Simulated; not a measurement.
**NH2O (doublet): correlated methods under varied settings at distance N1–O2 = 1.670 Å**

Aim: run NH2O (doublet) at one geometry under a spread of methods and options, and see what each costs and gives.

Method: the settings change from run to run; program: unnamed code, Gaussian basis.

32 further runs of the same task are left out: 3 for a known fault of the program, 1 for a mislabelled method, 22 that didn't finish, 6 set aside as unsound or not needed.

**1. The geometry**

The geometry derives from a PBE0/def2-TZVP stationary point (not a proven minimum). One bond is set to the value named and the two fragments are kept rigid.

4 atoms, charge 0, spin multiplicity 2.

Atoms are counted from 1 here; the program's logs count them from 0.

Bond lengths: N1–H3 1.026 Å, O2–H4 0.964 Å.

Coordinates:

```csv
atom,x (Å),y (Å),z (Å)
N1,0.00000,-0.21670,0.86136
O2,0.00000,0.18661,-0.75920
H3,0.00000,0.71153,1.29835
H4,0.00000,-0.66229,-1.21704
```

**2. MP2 on ROHF/cc-pVDZ**

in.yaml reads:

```yaml
crystal:
  periodic: [false, false, false]
  atoms:
    - {symbol: N, position_ang: [0.000000, -0.216703, 0.861363]}
    - {symbol: O, position_ang: [0.000000, 0.186611, -0.759204]}
    - {symbol: H, position_ang: [0.000000, 0.711532, 1.298351]}
    - {symbol: H, position_ang: [0.000000, -0.662287, -1.217039]}
basis:
  gaussian: {orbitals: cc-pVDZ, fitting: {mean_field: def2-universal-jkfit}}
magnetization: {spin_polarized: false, initial_magnetization: 1}
correlation: {method: mp2, electrons: outside_noble_gas}
```

Command:

```bash
dft run in.yaml --threads 1 --pin off --events-out ev --progress --plain --max-ram 2393MiB
```

The program printed:

```text
Functional definition: HF
  name "HF"
  cite "Fock, Z. Phys. 61, 126 (1930) doi:10.1007/BF01340294"
  parent pbe
  exchange = exact_x
  correlation = 0
190 factors; integrals over basis functions are off by at most 2.2e-1 eV
mean field evaluation 1: about -3545.4723 eV, gradient 2.3e1 eV
mean field evaluation 2: about -3546.2042 eV, gradient 1.6e1 eV
mean field evaluation 4: about -3546.8557 eV, gradient 1.2e0 eV
mean field evaluation 8: about -3546.8694 eV, gradient 8.9e-7 eV
mean field evaluation 16: about -3543.9240 eV, gradient 2.5e-5 eV
mean field -3546.86939450 eV, -130.3450460934 hartree, gradient 8.9e-7 eV, S^2 0.750000; 3 other end points of the search recorded, 0 dependent functions left out
mean field evaluation 32: about -3546.3680 eV, gradient 1.1e1 eV
2 core orbitals not correlated: weight in the atoms' cores, before any rotation towards them, 1.000 or more for the frozen orbitals, at most 0.000 for the correlated occupied ones
reference -3546.86939450 eV, -130.3450460934 hartree; 7, 6 occupied and 29, 30 virtual orbitals, 190 factors
second order -9.29871096 eV of doubles, -0.08513272 eV of singles
Total energy: -3556.25323818 eV, -130.6898959879 hartree
```

Wall time 0.21 s (1 thread of Intel Xeon 6975P-C, shared host).

**3. CISD/cc-pVDZ**

in.yaml: that of step 2 with these lines changed.

```diff
@@ -8,4 +8,5 @@
 basis:
-  gaussian: {orbitals: cc-pVDZ, fitting: {mean_field: def2-universal-jkfit}}
+  gaussian: {orbitals: cc-pVDZ}
 magnetization: {spin_polarized: false, initial_magnetization: 1}
-correlation: {method: mp2, electrons: outside_noble_gas}
+correlation: {active_space: {ras: {orbitals: [6, 1, 29], electrons: 13, max_holes: 2, max_particles: 2}, fixed_orbitals: true}}
+scf: {lower_state_search: off}
```

The command is unchanged.

The program printed:

```text
Functional definition: HF
  name "HF"
  cite "Fock, Z. Phys. 61, 126 (1930) doi:10.1007/BF01340294"
  parent pbe
  exchange = exact_x
  correlation = 0
these checks for a lower state are left out or cut short: stability, starts, cluster_reference, orbital_swaps, neighbouring_geometries, increment
354 factors; integrals over basis functions are off by at most 1.4e-3 eV
mean field evaluation 1: about -3545.4080 eV, gradient 2.3e1 eV
mean field evaluation 2: about -3545.4644 eV, gradient 2.3e1 eV
mean field evaluation 4: about -3546.7645 eV, gradient 5.3e0 eV
mean field evaluation 8: about -3546.8685 eV, gradient 5.5e-1 eV
mean field evaluation 16: about -3546.8709 eV, gradient 2.8e-6 eV
mean field -3546.87093155 eV, -130.3451025790 hartree, gradient 2.8e-6 eV, S^2 0.750000; 0 other end points of the search recorded, 0 dependent functions left out
reference -3546.87093155 eV, -130.3451025790 hartree; 9, 8 occupied and 29, 30 virtual orbitals, 354 factors
state -3556.08205962 eV, -130.6836052922 hartree
Total energy: -3556.08205962 eV, -130.6836052922 hartree
Checks for a lower state left out: stability, starts, cluster_reference, orbital_swaps, neighbouring_geometries, increment
```

It took 2.5 s on 1 thread of Intel Xeon 6975P-C, shared host.

From the report: 41,743 determinants.

**4. MP2 on UHF/STO-3G**

in.yaml reads:

```yaml
crystal:
  periodic: [false, false, false]
  atoms:
    - {symbol: N, position_ang: [0.000000, -0.216703, 0.861363]}
    - {symbol: O, position_ang: [0.000000, 0.186611, -0.759204]}
    - {symbol: H, position_ang: [0.000000, 0.711532, 1.298351]}
    - {symbol: H, position_ang: [0.000000, -0.662287, -1.217039]}
basis:
  gaussian: {orbitals: STO-3G}
magnetization: {spin_polarized: true, initial_magnetization: 1}
correlation: {method: mp2, electrons: outside_noble_gas}
```

Same command.

The program printed:

```text
Functional definition: HF
  name "HF"
  cite "Fock, Z. Phys. 61, 126 (1930) doi:10.1007/BF01340294"
  parent pbe
  exchange = exact_x
  correlation = 0
163 factors; integrals over basis functions are off by at most 1.3e-5 eV
mean field evaluation 1: about -3498.6273 eV, gradient 8.7e0 eV
mean field evaluation 2: about -3498.7086 eV, gradient 8.8e0 eV
mean field evaluation 4: about -3499.6858 eV, gradient 2.6e0 eV
mean field evaluation 8: about -3499.7954 eV, gradient 7.6e-1 eV
mean field evaluation 16: about -3500.3507 eV, gradient 1.1e-3 eV
mean field -3500.35070686 eV, -128.6355158543 hartree, gradient 6.2e-6 eV, S^2 1.161805; 0 other end points of the search recorded, 0 dependent functions left out
2 core orbitals not correlated: weight in the atoms' cores, before any rotation towards them, 1.000 or more for the frozen orbitals, at most 0.000 for the correlated occupied ones
reference -3500.35070686 eV, -128.6355158543 hartree; 7, 6 occupied and 3, 4 virtual orbitals, 163 factors
second order -1.48046759 eV of doubles, -0.00000000 eV of singles
Total energy: -3501.83117445 eV, -128.6899220348 hartree
```

Wall time 0.06 s (1 thread of Intel Xeon 6975P-C, shared host).

From the report: ⟨S²⟩ of the determinant 1.162 (pure doublet: 0.75).

**5. MRCISD+Q(7,5)/6-31G**

in.yaml: that of step 4 with these lines changed.

```diff
@@ -8,4 +8,4 @@
 basis:
-  gaussian: {orbitals: STO-3G}
-magnetization: {spin_polarized: true, initial_magnetization: 1}
-correlation: {method: mp2, electrons: outside_noble_gas}
+  gaussian: {orbitals: 6-31G}
+magnetization: {spin_polarized: false, initial_magnetization: 1}
+correlation: {method: fic_mrcisd_q, electrons: valence, active_space: {window: {electrons: 7, orbitals: 5}, states: [{multiplicity: 2, weights: [1, 0.5, 1]}, {multiplicity: 4, weights: [1]}], root: 0}}
```

Same command.

The program printed:

```text
Functional definition: HF
  name "HF"
  cite "Fock, Z. Phys. 61, 126 (1930) doi:10.1007/BF01340294"
  parent pbe
  exchange = exact_x
  correlation = 0
459 factors; integrals over basis functions are off by at most 6.1e-8 eV
mean field evaluation 1: about -3544.0139 eV, gradient 2.1e1 eV
mean field evaluation 2: about -3544.0163 eV, gradient 2.1e1 eV
mean field evaluation 4: about -3545.2321 eV, gradient 5.0e0 eV
mean field evaluation 8: about -3545.3293 eV, gradient 1.8e-1 eV
mean field evaluation 16: about -3542.4059 eV, gradient 1.8e0 eV
mean field evaluation 32: about -3545.3232 eV, gradient 6.1e-1 eV
mean field -3545.32950068 eV, -130.2884560393 hartree, gradient 1.9e-6 eV, S^2 0.750000; 3 other end points of the search recorded, 0 dependent functions left out
reference -3545.32950068 eV, -130.2884560393 hartree; 9, 8 occupied and 13, 14 virtual orbitals, 459 factors
state -3546.89787502 eV, -130.3460927334 hartree
state -3543.82562260 eV, -130.2331895394 hartree
state -3543.19842974 eV, -130.2101406266 hartree
contracted CI cycle   1: correlation 0.00000000 eV, 0.0000000000 hartree, residual 2.07e1 eV
contracted CI cycle   2: correlation -4.68134610 eV, -0.1720362961 hartree, residual 4.19e0 eV
contracted CI cycle   3: correlation -4.91963925 eV, -0.1807934079 hartree, residual 1.19e0 eV
contracted CI cycle   4: correlation -4.93986050 eV, -0.1815365249 hartree, residual 3.17e-1 eV
contracted CI cycle   5: correlation -4.94128668 eV, -0.1815889362 hartree, residual 1.17e-1 eV
contracted CI cycle   6: correlation -4.94148091 eV, -0.1815960740 hartree, residual 3.63e-2 eV
contracted CI cycle   7: correlation -4.94150329 eV, -0.1815968965 hartree, residual 1.16e-2 eV
contracted CI cycle   8: correlation -4.94150546 eV, -0.1815969761 hartree, residual 3.51e-3 eV
contracted CI cycle   9: correlation -4.94150565 eV, -0.1815969832 hartree, residual 1.08e-3 eV
state -3546.89787502 eV, -130.3460927334 hartree; corrected -3552.16416387 eV, -130.5396252789 hartree
contracted CI cycle   1: correlation 0.00000000 eV, 0.0000000000 hartree, residual 2.07e1 eV
contracted CI cycle   2: correlation -4.73146899 eV, -0.1738782783 hartree, residual 4.34e0 eV
contracted CI cycle   3: correlation -4.98908757 eV, -0.1833455865 hartree, residual 1.38e0 eV
contracted CI cycle   4: correlation -5.01521360 eV, -0.1843057002 hartree, residual 4.59e-1 eV
contracted CI cycle   5: correlation -5.01846188 eV, -0.1844250724 hartree, residual 1.70e-1 eV
contracted CI cycle   6: correlation -5.01909460 eV, -0.1844483244 hartree, residual 7.16e-2 eV
contracted CI cycle   7: correlation -5.01920086 eV, -0.1844522293 hartree, residual 3.13e-2 eV
contracted CI cycle   8: correlation -5.01921572 eV, -0.1844527757 hartree, residual 1.12e-2 eV
contracted CI cycle   9: correlation -5.01921760 eV, -0.1844528448 hartree, residual 3.61e-3 eV
contracted CI cycle  10: correlation -5.01921781 eV, -0.1844528523 hartree, residual 1.21e-3 eV
state -3543.82562260 eV, -130.2331895394 hartree; corrected -3549.20060144 eV, -130.4307163683 hartree
contracted CI cycle   1: correlation 0.00000000 eV, 0.0000000000 hartree, residual 2.03e1 eV
contracted CI cycle   2: correlation -4.65415227 eV, -0.1710369414 hartree, residual 3.96e0 eV
contracted CI cycle   3: correlation -4.88159281 eV, -0.1793952270 hartree, residual 1.15e0 eV
contracted CI cycle   4: correlation -4.90180206 eV, -0.1801379032 hartree, residual 2.98e-1 eV
contracted CI cycle   5: correlation -4.90343079 eV, -0.1801977577 hartree, residual 1.02e-1 eV
contracted CI cycle   6: correlation -4.90362986 eV, -0.1802050734 hartree, residual 4.05e-2 eV
contracted CI cycle   7: correlation -4.90366008 eV, -0.1802061843 hartree, residual 1.54e-2 eV
contracted CI cycle   8: correlation -4.90366418 eV, -0.1802063350 hartree, residual 5.52e-3 eV
contracted CI cycle   9: correlation -4.90366472 eV, -0.1802063546 hartree, residual 1.82e-3 eV
contracted CI cycle  10: correlation -4.90366478 eV, -0.1802063568 hartree, residual 5.98e-4 eV
state -3543.19842974 eV, -130.2101406266 hartree; corrected -3548.44635703 eV, -130.4029983976 hartree
state -3542.76235559 eV, -130.1941151972 hartree
contracted CI cycle   1: correlation 0.00000000 eV, 0.0000000000 hartree, residual 2.03e1 eV
contracted CI cycle   2: correlation -4.69793428 eV, -0.1726459005 hartree, residual 3.94e0 eV
contracted CI cycle   3: correlation -4.93532417 eV, -0.1813698180 hartree, residual 1.17e0 eV
contracted CI cycle   4: correlation -4.95914648 eV, -0.1822452716 hartree, residual 3.39e-1 eV
contracted CI cycle   5: correlation -4.96162181 eV, -0.1823362383 hartree, residual 1.55e-1 eV
contracted CI cycle   6: correlation -4.96213429 eV, -0.1823550719 hartree, residual 6.60e-2 eV
contracted CI cycle   7: correlation -4.96223337 eV, -0.1823587127 hartree, residual 2.47e-2 eV
contracted CI cycle   8: correlation -4.96224521 eV, -0.1823591480 hartree, residual 8.79e-3 eV
contracted CI cycle   9: correlation -4.96224660 eV, -0.1823591991 hartree, residual 2.86e-3 eV
contracted CI cycle  10: correlation -4.96224675 eV, -0.1823592044 hartree, residual 8.56e-4 eV
state -3542.76235559 eV, -130.1941151972 hartree; corrected -3548.10036839 eV, -130.3902835497 hartree
Total energy: -3552.16416387 eV, -130.5396252789 hartree
```

Run time: 1.1 s. Hardware: 1 thread of Intel Xeon 6975P-C, shared host.

From the report: 26 determinants; active occupations (of the averaged states) 1.95, 1.88, 1.54, 0.99, 0.65.

(Continued in part 2 of 2.)
